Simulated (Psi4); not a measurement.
# H2O (water), step by step

Wanted: a structure relaxation (singlet H2O, B3LYP/def2-SVPD), then a single-point energy (doublet H2O+, UB3LYP/def2-SVPD), then a structure relaxation (doublet H2O+, UB3LYP/def2-SVPD), then the energy (doublet H2O−, UB3LYP/def2-SVPD), then a structure relaxation (doublet H2O−, UB3LYP/def2-SVPD) of H2O. 

The results are computed with Psi4 1.11.

**The experiment to reproduce.**

From NIST CCCBDB, for the gas: adiabatic ionisation energy 12.62 eV; dipole moment 1.85 D.

The runs below are set against these values where they give the same quantity.

**1. The system as given**

The species is H2O (3 atoms), meant as a singlet with charge 0. As SMILES, `O`. The shape is that of a PBE0-D4/def2-TZVP optimisation. The run starts from this shape.

Bond lengths: O1–H2 0.960 Å, O1–H3 0.960 Å. Angles: H2–O1–H3 105.1°.

**2. A geometry optimisation at B3LYP/def2-SVPD (density fitting) (run 1)**

Contents of run.py:

```python
import psi4

psi4.set_memory('1600 MB')
psi4.set_num_threads(1)
psi4.core.set_output_file('h2o.out', False)

molecule = psi4.geometry("""
0 1
O     -0.57202010     0.37832317    -0.26569549
H      0.88155724     1.03632581     0.59583065
H     -0.30953714    -1.41464898    -0.33013515
units bohr
symmetry c1
""")

options = {'basis': 'def2-SVPD'}
psi4.set_options(options)

energy_value = psi4.optimize("B3LYP")
print(f'B3LYP energy: {energy_value:.10f} Eh')
print(molecule.to_string(dtype='xyz', units='Angstrom'))
for k, v in sorted(psi4.core.scalar_variables().items()):
    print(f'{k:45s} {v:18.10f}')
```

Command:

```bash
$ python run.py
```

h2o.out:

```text
[...]
  Running in c1 symmetry.
[...]
  Nuclear repulsion =    9.171300737834468
[...]
  Multiplicity = 1
[...]
  Nalpha       = 5
  Nbeta        = 5
[...]
    Number of basis functions: 39
[...]
   @DF-RKS iter   1:   -76.20640637759139   -1.56907e-01   1.73481e-02 DIIS/ADIIS
[...]
   @DF-RKS iter   5:   -76.38041820580146   -6.48015e-12   3.59303e-09 DIIS
[...]
    Orbital Energies [Eh]
    ---------------------
    Doubly Occupied:
       1A    -19.154708     2A     -1.007683     3A     -0.542873
       4A     -0.397615     5A     -0.325484
[...]
  @DF-RKS Final Energy:   -76.38041820580146
   => Energetics <=
    Nuclear Repulsion Energy =              9.1273629231991791
    One-Electron Energy =                -122.7529718198349968
    Two-Electron Energy =                  44.7744006682785525
    DFT Exchange-Correlation Energy =      -7.5292099774442143
    Empirical Dispersion Energy =           0.0000000000000000
    VV10 Nonlocal Energy =                  0.0000000000000000
    Total Energy =                        -76.3804182058014618
[...]
  -Total Gradient:
     Atom            X                  Y                   Z
    ------   -----------------  -----------------  -----------------
       1        0.000058600560    -0.000035106389    -0.000000000000
       2       -0.000033422470     0.000019606945    -0.000000000000
       3       -0.000032873327     0.000020147943    -0.000000000000
[...]
    Final optimized geometry and variables:
    Molecular point group: c1
    Full point group: Cs
    Geometry (in Bohr), charge = 0, multiplicity = 1:
    O           -0.105758897271     0.063885173267     0.000000000000
    H            1.588552481215     0.733508341891    -0.000000000000
    H            0.089917965550    -1.747412401799    -0.000000000000
[...]
```

The script printed:

```text
Some dependencies such as QCElemental have not yet finished migration to pydantic v2. If issues are encountered please downgrade pydantic or upgrade QCElemental as appropriate
Optimizer: Optimization complete!
B3LYP energy: -76.3804182058 Eh
3
0 1 H2O
O                    -0.055965198261     0.033806577792     0.000000000000
H                     0.840625771012     0.388155898365     0.000000000000
H                     0.047582538199    -0.924690820674     0.000000000000

CURRENT ENERGY                                    -76.3804182058
CURRENT REFERENCE ENERGY                          -76.3804182058
DD SOLVATION ENERGY                                 0.0000000000
DFT FUNCTIONAL TOTAL ENERGY                       -76.3804182058
DFT TOTAL ENERGY                                  -76.3804182058
DFT VV10 ENERGY                                     0.0000000000
DFT XC ENERGY                                      -7.5292099774
GRID ELECTRONS ALPHA                                5.0000001590
GRID ELECTRONS BETA                                 5.0000001590
GRID ELECTRONS TOTAL                               10.0000003180
NUCLEAR REPULSION ENERGY                            9.1273629232
ONE-ELECTRON ENERGY                              -122.7529718198
OPTIMIZATION ITERATIONS                             3.0000000000
PCM POLARIZATION ENERGY                             0.0000000000
PE ENERGY                                           0.0000000000
SCF ITERATION ENERGY                              -76.3804182058
SCF ITERATIONS                                      5.0000000000
SCF TOTAL ENERGY                                  -76.3804182058
TWO-ELECTRON ENERGY                                44.7744006683
XC GRID RADIAL POINTS                              75.0000000000
XC GRID SPHERICAL POINTS                          302.0000000000
XC GRID TOTAL POINTS                            66712.0000000000
```

It took 4.5 s on 1 thread of Intel Xeon 6975P-C (Granite Rapids), shared host; peak memory 0.3 GiB.

The path in brief:

```csv
step,energy from the first frame kept (eV),largest force (eV/Å)
0,0.0000,0.2534
1,-0.0012,0.0139
2,-0.0012,0.0035
```

After the run. Bond lengths: O1–H2 0.964 Å, O1–H3 0.964 Å. Angles: H2–O1–H3 105.4°.

**3. The doublet cation: a single-point energy at UB3LYP/def2-SVPD (density fitting) (run 2)**

Contents of input.inp:

```
memory 1.6 GB

molecule m {
  1 2
  O     -0.302736     0.200227    -0.140616
  H      0.469009     0.552774     0.317160
  H     -0.165736    -0.753397    -0.176299
  symmetry c1
}

set {
  basis     def2-SVPD
  reference uks
}

E = energy("b3lyp")
print_variables()
```

Command:

```bash
$ psi4 input.inp input.out -n 1
```

input.out:

```text
[...]
  Running in c1 symmetry.
[...]
  Nuclear repulsion =    9.127359487745494
[...]
  Multiplicity = 2
[...]
  Nalpha       = 5
  Nbeta        = 4
[...]
    Number of basis functions: 39
[...]
   @DF-UKS iter   1:   -75.89534225975882    1.50727e-01   4.40746e-03 ADIIS/DIIS
[...]
   @DF-UKS iter   7:   -75.90838921913584   -1.71656e-08   2.41952e-07 DIIS
[...]
   @S^2 Observed:                7.524315760E-01
[...]
  @DF-UKS Final Energy:   -75.90838921913584
   => Energetics <=
    Nuclear Repulsion Energy =              9.1273594877454940
    One-Electron Energy =                -117.8997283371674030
    Two-Electron Energy =                  40.1074349782293851
    DFT Exchange-Correlation Energy =      -7.2434553479433053
    Empirical Dispersion Energy =           0.0000000000000000
    VV10 Nonlocal Energy =                  0.0000000000000000
    Total Energy =                        -75.9083892191358274
[...]
 Multipole Moments:
 ------------------------------------------------------------------------------------
     Multipole            Electronic (a.u.)      Nuclear  (a.u.)        Total (a.u.)
 ------------------------------------------------------------------------------------
 L = 1.  Multiply by 2.5417464519 to convert [e a0] to [Debye]
 Dipole X            :         -0.0267158            0.8323992            0.8056834
 Dipole Y            :          0.0161378           -0.5028237           -0.4866858
 Dipole Z            :         -0.0000000            0.0000000           -0.0000000
 Magnitude           :                                                    0.9412698
[...]
```

Wall time 2.1 s (1 thread of Intel Xeon 6975P-C (Granite Rapids), shared host); peak memory 0.27 GiB.

**4. The doublet cation: a structure relaxation at UB3LYP/def2-SVPD (density fitting) (run 3)**

Contents of input.inp:

```
memory 1.6 GB

molecule {
  1 2
  O     -0.302736     0.200227    -0.140616
  H      0.469009     0.552774     0.317160
  H     -0.165736    -0.753397    -0.176299
  symmetry c1
}

set globals {
  reference uks
  geom_maxiter 50
}

optimize("b3lyp/def2-SVPD")
print_variables()
```

Command:

```bash
$ psi4 -i input.inp -o input.out -n 1
```

input.out:

```text
[...]
  Running in c1 symmetry.
[...]
  Nuclear repulsion =    9.127359487745494
[...]
  Multiplicity = 2
[...]
  Nalpha       = 5
  Nbeta        = 4
[...]
    Number of basis functions: 39
[...]
   @DF-UKS iter   1:   -75.89534225975882    1.50727e-01   4.40746e-03 DIIS/ADIIS
[...]
   @DF-UKS iter   5:   -75.91243944643573   -1.13687e-11   8.75998e-09 DIIS
[...]
   @S^2 Observed:                7.527038617E-01
[...]
  @DF-UKS Final Energy:   -75.91243944643573
   => Energetics <=
    Nuclear Repulsion Energy =              8.7089087412940493
    One-Electron Energy =                -117.2600801874084482
    Two-Electron Energy =                  39.8543062409187314
    DFT Exchange-Correlation Energy =      -7.2155742412400645
    Empirical Dispersion Energy =           0.0000000000000000
    VV10 Nonlocal Energy =                  0.0000000000000000
    Total Energy =                        -75.9124394464357266
[...]
  -Total Gradient:
     Atom            X                  Y                   Z
    ------   -----------------  -----------------  -----------------
       1        0.000163665259    -0.000098854619     0.000000000000
       2       -0.000129712752    -0.000022412917     0.000000000000
       3       -0.000040518100     0.000125233578     0.000000000000
[...]
```

Standard output:

```text
Optimizer: Optimization complete!
```

Run time: 6.9 s. Hardware: 1 thread of Intel Xeon 6975P-C (Granite Rapids), shared host; peak memory 0.3 GiB.

Steps, from the record of the run:

```csv
step,energy from the first frame kept (eV),largest force (eV/Å)
0,0.0000,2.2119
1,-0.1093,0.2177
2,-0.1102,0.0474
3,-0.1102,0.0098
```

After the run. Bond lengths: O1–H2 1.009 Å, O1–H3 1.009 Å. Angles: H2–O1–H3 110.5°.

**5. The doublet anion: the energy at UB3LYP/def2-SVPD (density fitting) (run 4)**

Contents of calc.dat:

```
memory 1600 mb

molecule m {
  -1 2
  O     -0.302736     0.200227    -0.140616
  H      0.469009     0.552774     0.317160
  H     -0.165736    -0.753397    -0.176299
  symmetry c1
}

set globals {
  basis def2-SVPD
  reference uks
}

energy("b3lyp")
```

Command:

```bash
$ psi4 -i calc.dat -o calc.out -n 1
```

calc.out:

```text
[...]
  Running in c1 symmetry.
[...]
  Nuclear repulsion =    9.127359487745494
[...]
  Multiplicity = 2
[...]
  Nalpha       = 6
  Nbeta        = 5
[...]
    Number of basis functions: 39
[...]
   @DF-UKS iter   1:   -76.05911181217850   -1.30425e-02   1.97443e-02 ADIIS/DIIS
[...]
   @DF-UKS iter   8:   -76.31684244609552   -1.58747e-08   8.38919e-07 DIIS
[...]
   @S^2 Observed:                7.503554090E-01
[...]
  @DF-UKS Final Energy:   -76.31684244609552
   => Energetics <=
    Nuclear Repulsion Energy =              9.1273594877454940
    One-Electron Energy =                -125.0911233429467728
    Two-Electron Energy =                  47.3007496940625387
    DFT Exchange-Correlation Energy =      -7.6538282849567718
    Empirical Dispersion Energy =           0.0000000000000000
    VV10 Nonlocal Energy =                  0.0000000000000000
    Total Energy =                        -76.3168424460955066
[...]
 Multipole Moments:
 ------------------------------------------------------------------------------------
     Multipole            Electronic (a.u.)      Nuclear  (a.u.)        Total (a.u.)
 ------------------------------------------------------------------------------------
 L = 1.  Multiply by 2.5417464519 to convert [e a0] to [Debye]
 Dipole X            :         -1.6303736            0.8323992           -0.7979744
 Dipole Y            :          0.9848534           -0.5028237            0.4820297
 Dipole Z            :         -0.0000000            0.0000000           -0.0000000
 Magnitude           :                                                    0.9322638
[...]
```

Wall time 3 s (1 thread of Intel Xeon 6975P-C (Granite Rapids), shared host); peak memory 0.27 GiB.

**6. The doublet anion: a geometry optimisation at UB3LYP/def2-SVPD (density fitting) (run 5)**

Contents of job.py:

```python
import psi4

psi4.set_memory(1600000000)
psi4.set_num_threads(1)
psi4.core.set_output_file('output.dat', False)

m = psi4.geometry("""
-1 2
O     -0.57208813     0.37837419    -0.26572573
H      0.88629856     1.04459147     0.59934554
H     -0.31319565    -1.42371399    -0.33315683
units au
symmetry c1
""")

psi4.set_options(dict(reference='uks', geom_maxiter=50))

energy_value, wavefunction = psi4.optimize("b3lyp/def2-SVPD", return_wfn=True)
print(f'total energy {energy_value:.8f} hartree = {energy_value * 27.211386:.5f} eV')
print(m.to_string(dtype='xyz', units='Angstrom'))
for k, v in sorted(psi4.core.scalar_variables().items()):
    print(f'{k:45s} {v:18.10f}')
```

Command:

```bash
$ python job.py
```

output.dat:

```text
[...]
  Running in c1 symmetry.
[...]
  Nuclear repulsion =    9.127359493779444
[...]
  Multiplicity = 2
[...]
  Nalpha       = 6
  Nbeta        = 5
[...]
    Number of basis functions: 39
[...]
   @DF-UKS iter   1:   -76.05911181215664   -1.30425e-02   1.97443e-02 ADIIS/DIIS
[...]
   @DF-UKS iter   6:   -76.31798736484929   -1.25056e-11   5.44221e-09 DIIS
[...]
   @S^2 Observed:                7.504206231E-01
[...]
  @DF-UKS Final Energy:   -76.31798736484929
   => Energetics <=
    Nuclear Repulsion Energy =              8.8975464549731722
    One-Electron Energy =                -124.7042183204330570
    Two-Electron Energy =                  47.1273610934567913
    DFT Exchange-Correlation Energy =      -7.6386765928461955
    Empirical Dispersion Energy =           0.0000000000000000
    VV10 Nonlocal Energy =                  0.0000000000000000
    Total Energy =                        -76.3179873648493015
[...]
  -Total Gradient:
     Atom            X                  Y                   Z
    ------   -----------------  -----------------  -----------------
       1        0.000037523727    -0.000022651297     0.000000000000
       2       -0.000030939381    -0.000001892860    -0.000000000000
       3       -0.000012718581     0.000028249635     0.000000000000
[...]
    Final optimized geometry and variables:
    Molecular point group: c1
    Full point group: Cs
    Geometry (in Bohr), charge = -1, multiplicity = 2:
    O           -0.112755051965     0.068111276450    -0.000000000000
    H            1.646436482145     0.703890688982     0.000000000000
    H            0.143068016583    -1.784866073201     0.000000000000
[...]
```

On the terminal:

```text
Some dependencies such as QCElemental have not yet finished migration to pydantic v2. If issues are encountered please downgrade pydantic or upgrade QCElemental as appropriate
Optimizer: Optimization complete!
total energy -76.31798736 hartree = -2076.71821 eV
3
-1 2 H2O
O                    -0.059667403888     0.036042935287     0.000000000000
H                     0.871256665167     0.372482911412     0.000000000000
H                     0.075708333952    -0.944510450036     0.000000000000

CURRENT ENERGY                                    -76.3179873648
CURRENT REFERENCE ENERGY                          -76.3179873648
DD SOLVATION ENERGY                                 0.0000000000
DFT FUNCTIONAL TOTAL ENERGY                       -76.3179873648
DFT TOTAL ENERGY                                  -76.3179873648
DFT VV10 ENERGY                                     0.0000000000
DFT XC ENERGY                                      -7.6386765928
GRID ELECTRONS ALPHA                                6.0000001185
GRID ELECTRONS BETA                                 5.0000000488
GRID ELECTRONS TOTAL                               11.0000001672
NUCLEAR REPULSION ENERGY                            8.8975464550
ONE-ELECTRON ENERGY                              -124.7042183204
OPTIMIZATION ITERATIONS                             4.0000000000
PCM POLARIZATION ENERGY                             0.0000000000
PE ENERGY                                           0.0000000000
SCF ITERATION ENERGY                              -76.3179873648
SCF ITERATIONS                                      6.0000000000
SCF TOTAL ENERGY                                  -76.3179873648
TWO-ELECTRON ENERGY                                47.1273610935
XC GRID RADIAL POINTS                              75.0000000000
XC GRID SPHERICAL POINTS                          302.0000000000
XC GRID TOTAL POINTS                            66720.0000000000
```

Wall time 8.4 s (1 thread of Intel Xeon 6975P-C (Granite Rapids), shared host); peak memory 0.3 GiB.

The path in brief:

```csv
step,energy from the first frame kept (eV),largest force (eV/Å)
0,0.0000,1.5485
1,-0.0291,0.3786
2,-0.0311,0.0307
3,-0.0312,0.0023
```

After the run. Bond lengths: O1–H2 0.990 Å, O1–H3 0.990 Å. Angles: H2–O1–H3 102.0°.

**7. What came out**

```
                                                               quantity         value
                        run 1, B3LYP/def2-SVPD: total energy at the end  -76.38042 Eh
                                  run 1, B3LYP/def2-SVPD: dipole moment        1.88 D
                                    run 1, B3LYP/def2-SVPD: HOMO energy      -8.86 eV
                                    run 1, B3LYP/def2-SVPD: LUMO energy      -0.08 eV
                                  run 1, B3LYP/def2-SVPD: HOMO–LUMO gap       8.77 eV
                                    doublet cation, run 2: total energy  -75.90839 Eh
              doublet cation, run 2: HOMO energy (highest over α and β)     -22.96 eV
               doublet cation, run 2: LUMO energy (lowest over α and β)     -16.93 eV
                                            doublet cation, run 2: ⟨S²⟩         0.752
                         doublet cation, run 3: total energy at the end  -75.91244 Eh
              doublet cation, run 3: HOMO energy (highest over α and β)     -22.40 eV
               doublet cation, run 3: LUMO energy (lowest over α and β)     -16.59 eV
                                            doublet cation, run 3: ⟨S²⟩         0.753
                                     doublet anion, run 4: total energy  -76.31684 Eh
               doublet anion, run 4: HOMO energy (highest over α and β)       3.65 eV
                doublet anion, run 4: LUMO energy (lowest over α and β)       5.45 eV
                                             doublet anion, run 4: ⟨S²⟩         0.750
                          doublet anion, run 5: total energy at the end  -76.31799 Eh
               doublet anion, run 5: HOMO energy (highest over α and β)       3.61 eV
                doublet anion, run 5: LUMO energy (lowest over α and β)       5.43 eV
                                             doublet anion, run 5: ⟨S²⟩         0.750
 adiabatic electron affinity (to the doublet anion, no zero-point term)     -1.699 eV
adiabatic ionisation energy (to the doublet cation, no zero-point term)     12.734 eV
```

**Reading.** The adiabatic electron affinity (to the doublet anion, no zero-point term) is −1.70 eV (−39 kcal/mol). A negative value puts this state of the anion above the relaxed parent: the electron is not bound at this level, and such a value depends on the basis. The adiabatic ionisation energy (to the doublet cation, no zero-point term) is 12.73 eV (1229 kJ/mol). The measured adiabatic value is 12.62 eV (NIST CCCBDB), which includes the change in zero-point energy. The optimisation (run 1, B3LYP/def2-SVPD) took 3 steps and changed the energy by -0.001 eV. At B3LYP/def2-SVPD: The measured dipole moment is 1.85 D (NIST CCCBDB); the computed value is 0.03 D (1.6 %) too high.
